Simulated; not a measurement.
# NaB+ (doublet): trial inputs and their diagnosis at distance B1–Na2 = 2.580 Å

3 inputs are run for NaB+ (doublet) as typed; the log has to tell whether the result can be used and what must change.

The runs use an electronic-structure code, Gaussian basis; the settings change from run to run.

47 further runs of the same task are left out: 16 for a known fault of the program, 28 that didn't finish, 3 set aside as unsound or not needed.

## (1) The system

The geometry derives from a PBE0/def2-TZVP stationary point (not a proven minimum). One bond is set to the value named and the two fragments are kept rigid.

2 atoms, charge 1, spin multiplicity 2.

Atoms are counted from 1 here; the program's logs count them from 0.

Bond lengths: B1–Na2 2.580 Å.

## (2) Attempt 1

in.yaml reads:

```yaml
crystal:
  periodic: [false, false, false]
  atoms:
    - {symbol: B, position_ang: [0.000000, 0.000000, 0.000000]}
    - {symbol: Na, position_ang: [0.000000, 0.000000, 2.580000]}
basis:
  gaussian: {orbitals: def2-mTZVP, fitting: {mean_field: def2-universal-jkfit}, point_charges: [{charge: 0.50, position_ang: [2.618, -0.520, -0.755]}]}
total_charge: 1
magnetization: {spin_polarized: false, initial_magnetization: 1}
correlation: {method: sc_nevpt2, electrons: valence, active_space: {window: {electrons: 3, orbitals: 2}}}
output: {forces: true}
```

The run is started by

```console
dft run in.yaml --threads 1 --pin off --events-out ev --progress --plain --max-ram 2393MiB
```

Log:

```text
Functional definition: HF
  name "HF"
  cite "Fock, Z. Phys. 61, 126 (1930) doi:10.1007/BF01340294"
  parent pbe
  exchange = exact_x
  correlation = 0
187 factors; integrals over basis functions are off by at most 1.7e-1 eV
mean field evaluation 1: about -5065.1385 eV, gradient 5.7e0 eV
mean field evaluation 2: about -5065.3275 eV, gradient 1.5e0 eV
mean field evaluation 4: about -5065.3559 eV, gradient 2.4e-1 eV
mean field evaluation 8: about -5065.2053 eV, gradient 1.5e0 eV
mean field evaluation 16: about -5065.3583 eV, gradient 2.2e-1 eV
mean field evaluation 32: about -5065.3190 eV, gradient 1.5e0 eV
mean field -5065.35880838 eV, -186.1485027845 hartree, gradient 1.8e-6 eV, S^2 0.750000; 10 other end points of the search recorded, 0 dependent functions left out
reference -5065.35880838 eV, -186.1485027845 hartree; 8, 7 occupied and 25, 26 virtual orbitals, 187 factors
state -5065.35880838 eV, -186.1485027845 hartree
state -5065.35880838 eV, -186.1485027845 hartree; corrected -5068.22761947 eV, -186.2539296476 hartree
the calculation of the forces begins
Error: an active orbital is full or empty, and SC-NEVPT2 has no forces then: leave it out of the active space
```

Wall time 0.33 s (1 thread of Arm Neoverse V1, shared host).

What is wrong: The run stopped with an error. It says: «an active orbital is full or empty, and SC-NEVPT2 has no forces then: leave it out of the active space». Cure: drop the forces, or choose an active space whose orbitals are all partly filled.

## (3) Attempt 2

in.yaml reads:

```yaml
crystal:
  periodic: [false, false, false]
  atoms:
    - {symbol: B, position_ang: [0.000000, 0.000000, 0.000000]}
    - {symbol: Na, position_ang: [0.000000, 0.000000, 2.580000]}
basis:
  gaussian: {orbitals: "6-31G*"}
total_charge: 1
magnetization: {spin_polarized: false, initial_magnetization: 1}
correlation: {active_space: {ras: {orbitals: [7, 1, 26], electrons: 16, max_holes: 2, max_particles: 2}, fixed_orbitals: true}}
scf: {lower_state_search: full}
```

The command is unchanged.

Log:

```text
Functional definition: HF
  name "HF"
  cite "Fock, Z. Phys. 61, 126 (1930) doi:10.1007/BF01340294"
  parent pbe
  exchange = exact_x
  correlation = 0
298 factors; integrals over basis functions are off by at most 5.3e-4 eV
mean field evaluation 1: about -5066.5330 eV, gradient 4.5e0 eV
mean field evaluation 2: about -5066.5381 eV, gradient 4.5e0 eV
mean field evaluation 4: about -5066.7538 eV, gradient 6.9e-1 eV
mean field evaluation 8: about -5066.7700 eV, gradient 1.1e-3 eV
mean field evaluation 16: about -5066.2200 eV, gradient 1.8e-4 eV
mean field evaluation 32: about -5066.1662 eV, gradient 1.7e0 eV
mean field evaluation 64: about -5066.7700 eV, gradient 3.3e-3 eV
mean field -5066.77001564 eV, -186.2003636948 hartree, gradient 3.5e-6 eV, S^2 0.750000; 10 other end points of the search recorded, 0 dependent functions left out
reference -5066.77001564 eV, -186.2003636948 hartree; 8, 7 occupied and 26, 27 virtual orbitals, 298 factors
Error: 16 electrons in 34 orbitals form no window around the highest filled level of the reference
```

It took 0.27 s on 1 thread of Arm Neoverse V1, shared host.

Diagnosis: The run stopped with an error. The electron count of the restricted space is wrong. Fix: count the correlated electrons again.

## (4) Attempt 3

in.yaml reads:

```yaml
crystal:
  periodic: [false, false, false]
  atoms:
    - {symbol: B, position_ang: [0.000000, 0.000000, 0.000000]}
    - {symbol: Na, position_ang: [0.000000, 0.000000, 2.580000]}
basis:
  gaussian: {orbitals: 6-31G}
total_charge: 1
magnetization: {spin_polarized: false, initial_magnetization: 1}
correlation: {method: sc_nevpt2, electrons: all, active_space: {window: {electrons: 7, orbitals: 2}}}
accuracy: high
```

The command is unchanged.

Log:

```text
Functional definition: HF
  name "HF"
  cite "Fock, Z. Phys. 61, 126 (1930) doi:10.1007/BF01340294"
  parent pbe
  exchange = exact_x
  correlation = 0
443 factors; integrals over basis functions are off by at most 3.4e-9 eV
mean field evaluation 1: about -5066.4880 eV, gradient 3.9e0 eV
mean field evaluation 2: about -5066.4939 eV, gradient 3.9e0 eV
mean field evaluation 4: about -5066.7108 eV, gradient 6.3e-1 eV
mean field evaluation 8: about -5066.7231 eV, gradient 3.2e-3 eV
mean field evaluation 16: about -5066.1062 eV, gradient 1.7e0 eV
mean field evaluation 32: about -5066.6801 eV, gradient 4.4e-1 eV
mean field -5066.72312080 eV, -186.1986403411 hartree, gradient 1.7e-8 eV, S^2 0.750000; 8 other end points of the search recorded, 0 dependent functions left out
reference -5066.72312080 eV, -186.1986403411 hartree; 8, 7 occupied and 14, 15 virtual orbitals, 443 factors
Error: 7 electrons in 2 orbitals form no window around the highest filled level of the reference
```

Wall time 0.27 s (1 thread of Arm Neoverse V1, shared host).

Diagnosis: The run stopped with an error. The active window can't be built from these electrons and orbitals. To mend it, choose counts that fit the spin, the electrons and the basis.

## (5) Summary

| attempt | level | ended | cause | time |
| --- | --- | --- | --- | --- |
| 1 | NEVPT2(3,2)/def2-mTZVP | stopped by an error | an active orbital is full or empty, and SC-NEVPT2 has no forces then: leave it out of the active space | 0.33 s |
| 2 | CISD/6-31G* | stopped by an error | the electron count of the restricted space is wrong | 0.27 s |
| 3 | NEVPT2(7,2)/6-31G | stopped by an error | the active window can't be built from these electrons and orbitals | 0.27 s |

3 stopped by an error.
